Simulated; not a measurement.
AlNi$_{3}$ (Cu3Au type, Pm-3m), the unnamed program at the PBE level (PAW), all energies at zero smearing, with the estimated change up to a 700 eV cutoff added, with one set of potentials and settings (totals compare only within such a set). Cell of 4 atoms (1 Al, 3 Ni): -18058.399 eV.

```csv
element,reference phase,E (eV/atom)
Al,"Fm-3m, 1 atoms in the cell",-537.5049
Ni,"Fm-3m, 1 atoms in the cell, spin-polarised",-5839.7239
```

Formation energy per atom, worked out: (-18058.399 − 1×(-537.5049) − 3×(-5839.7239))/4 = -0.431 eV/atom (-42 kJ per mol of atoms), at 0 K, without zero-point energy or fitted corrections.

Measured, for comparison: ΔH_f (eV/atom) -0.42 [room temperature; 298 K; as given in Amanda Wang, Ryan Kingsbury, Matthew McDermott et al., Scientific Reports (2021), doi:10.1038/s41598-021-94550-5] against -0.43. The calculation is for a static lattice.

The PBE relaxation kept the symmetry of its start. The final state is ferromagnetic, the only order run, not a proven ground state. The references are the lowest solids computed at this level, not always the standard phases.

Potentials: the later of the program's two PAW sets.
